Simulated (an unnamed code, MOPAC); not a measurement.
## How well does each level of theory give the band gap of rock-salt NaF?

Reference value: 11.7 eV (measured, temperature not stated, not corrected to a static lattice, sources range from 11.50 to 11.70; as tabulated in Koller et al. (2013), arXiv:1304.4470).

Question: What do PM6 semi-empirical Hartree-Fock (MOPAC), LDA, BLYP, PBE, PBEsol, RPBE, r²SCAN, B3LYP (VWN-RPA form), r²SCAN0, Hartree–Fock, G0W0@HSE06, G0W0@PBE give, and how far is each from the reference?

Answer: 
| level (code) | value (eV) | cell (Å³/atom) | difference (eV) |
|---|---|---|---|
| PM6 semi-empirical Hartree-Fock (MOPAC) (MOPAC) | 14.09 | 15.14 | +2.39 |
| LDA (unnamed code) | 5.98 (direct) | 12.43 | -5.72 |
| BLYP (unnamed code) | 6.39 (direct) | 12.43 | -5.31 |
| PBE (unnamed code) | 6.32 (direct) | 12.43 | -5.38 |
| PBEsol (unnamed code) | 6.18 (direct) | 12.43 | -5.52 |
| RPBE (unnamed code) | 6.64 (direct) | 12.43 | -5.06 |
| r²SCAN (unnamed code) | 7.14 (direct) | 12.43 | -4.56 |
| B3LYP (VWN-RPA form) (unnamed code) | 8.70 (direct) | 12.43 | -3.00 |
| r²SCAN0 (unnamed code) | 9.77 (direct) | 12.43 | -1.93 |
| Hartree–Fock (unnamed code) | 18.38 (direct) | 12.43 | +6.68 |
| G0W0@HSE06 (unnamed code) | 12.17 ± 0.006 (direct) | 12.43 | +0.47 |
| G0W0@PBE (unnamed code) | 11.05 ± 0.002 (direct) | 12.43 | -0.65 |

Leaving aside PM6 semi-empirical Hartree-Fock (MOPAC), which can be fitted to such values or carry a doubt: Nearest, and too close to rank with a margin of 0.82 eV (twice that across the reference) picked here for doubts on the reference and the settings, and for temperature and zero-point motion: G0W0@HSE06 (+0.47 eV), G0W0@PBE (-0.65 eV). r²SCAN0 (-1.93 eV) lies further below the reference than G0W0@PBE, by more than the margin. Hartree–Fock (+6.68 eV) misses by most.

Semilocal Kohn–Sham gaps run low as a rule, and all computed values are for a static lattice, while measured ones hold electron–phonon shifts unless said otherwise.  A ± on a computed value is a rough bar: the spread of its extrapolation, a floor set from checks against published values, or a statistical error. PM6 semi-empirical Hartree-Fock (MOPAC): the gap is read on the k mesh or supercell of the run alone and can be too large. PM6 semi-empirical Hartree-Fock (MOPAC): the method was fitted mainly to molecules. PM6 semi-empirical Hartree-Fock (MOPAC): gaps of these semi-empirical methods are Hartree–Fock-like level differences, and their formation enthalpies are fitted 298 K values. G0W0@HSE06: GW on a hybrid start was not checked against another program. G0W0@PBE: a quasiparticle level at a band edge is in doubt. Values are at the measured cell; PM6 semi-empirical Hartree-Fock (MOPAC) at the level's own relaxed cell. Cutoffs and k meshes differ between the levels. The unnamed code's density-functional and Hartree–Fock values are scalar-relativistic unless marked +SOC, with PAW data made under PBE.

Differences are worked out from the printed values.

The unnamed code is a first-principles code.
